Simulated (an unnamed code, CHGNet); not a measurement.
## 1T (CdI2-type) SnSe2, enthalpy of formation

Reference value: -0.43 eV/atom (measured, 298 K, not corrected to a static lattice; as tabulated in Zhang et al. (2018), doi:10.1038/s41524-018-0065-z).

```csv
level (code),value (eV/atom)
CHGNet-r²SCAN,-0.434
PBE (unnamed code),-0.356
PBEsol-D3(BJ) (unnamed code),-0.334
r²SCAN-D4 (unnamed code),___
HSE06 (unnamed code),-0.431
```

Some entries are withheld; supply them.


- r²SCAN-D4 (unnamed code), value (eV/atom): -0.471

Differences against the reference: CHGNet-r²SCAN -0.004 eV/atom, PBE +0.074 eV/atom, PBEsol-D3(BJ) +0.096 eV/atom, r²SCAN-D4 -0.041 eV/atom, HSE06 -0.001 eV/atom.

Once the reference is moved by up to 0.030 eV/atom (a margin picked here for doubts on the reference and the settings, and for temperature and zero-point motion) and values within 0.010 eV/atom count as equal, the nearest can be HSE06 (-0.001 eV/atom), CHGNet-r²SCAN (-0.004 eV/atom) or r²SCAN-D4 (-0.041 eV/atom).

The measured value isn't corrected to a static lattice, so vibrations enter the comparison.  Density-functional levels without +SOC have no spin–orbit coupling, which shifts binding energies of heavy elements. PBE, HSE06: the cell comes from a level without a dispersion term, which matters for the spacing of layers, chains or molecules. HSE06: exact exchange on metals is sensitive to the k mesh and can open a false gap. HSE06: the run warned that the count of filled bands differs between k points. SnSe2 is taken at each level's own relaxed cell, against β-tin and trigonal selenium; for HSE06 the β-tin energy is from a single-point run, not a relaxation. The unnamed code's density-functional and Hartree–Fock values are scalar-relativistic unless marked +SOC, with PAW data made under PBE.

Machine-learned potentials (CHGNet-r²SCAN) are trained on DFT data: a solid inside that data is no test of them.

Differences are worked out from the printed values.
